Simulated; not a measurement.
For rock-salt AgCl, BLYP (plane waves, PAW) gives:

lattice parameter a: 5.760 Å
bulk modulus: 34.8 GPa
cohesive energy: 2.12 eV/atom

Q: What does r²SCAN-D4 (plane waves, PAW) give for the same quantities?

A: 
- lattice constant a: 5.514 Å (drops by 4.3 %)
- bulk modulus: 53.4 GPa (goes up by 53 %)
- cohesive energy: 2.85 eV/atom (goes up by 0.73 eV/atom)

For comparison: lattice constant a 5.546 Å (measured, temperature not stated, not corrected to a static lattice, our sources range from 5.510 to 5.550; as tabulated in Jana et al. (2018), arXiv:1803.03840); bulk modulus 44 GPa (measured, temperature not stated, no zero-point or thermal correction, our sources range from 44.0 to 53.5; as tabulated in Toher et al. (2017), arXiv:1611.05714); cohesive energy 2.78 ± 0.03 eV/atom (worked out here from tabulated enthalpies at 298 K, copied from a table, unchecked, brought to a static lattice with a Debye model, atoms in their spin–orbit ground levels; inputs from the CRC Handbook).

Changes are worked out from the printed values.

Unless a cell is named, each level is at its own relaxed cell (BLYP 23.89, r²SCAN-D4 20.96 Å³/atom).

Caveats: BLYP's cell is over a tenth larger in volume than the measured one in the same rock-salt phase, an overestimate by the functional. The program's density-functional and Hartree–Fock values are scalar-relativistic unless marked +SOC, with PAW data made under PBE.
